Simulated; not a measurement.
In plane-wave PAW PBE, ScRu in the CsCl type structure (Pm-3m) relaxes to a = 3.211 Å. Its formation energy from the elements is -0.51 eV/atom, with no fitted shifts.

Electronic character: metallic (no gap).

The bulk modulus is 1410 kbar.

Measured, for comparison: ΔH_f (eV/atom) -0.46 [room temperature; 298 K; as given in Amanda Wang, Ryan Kingsbury, Matthew McDermott et al., Scientific Reports (2021), doi:10.1038/s41598-021-94550-5] against -0.51. The calculation is for a static lattice.

The workflow started from an entry of the Crystallography Open Database (COD). Its standing as an ambient phase is unchecked. Symmetry was held in the PBE relaxation; its stability against distortions is not shown here. No spin polarisation was allowed. The references are the lowest solids computed at this level, not always the standard phases. Spin–orbit coupling is left out wherever it is not named.

Potentials: the later of the program's two PAW sets.
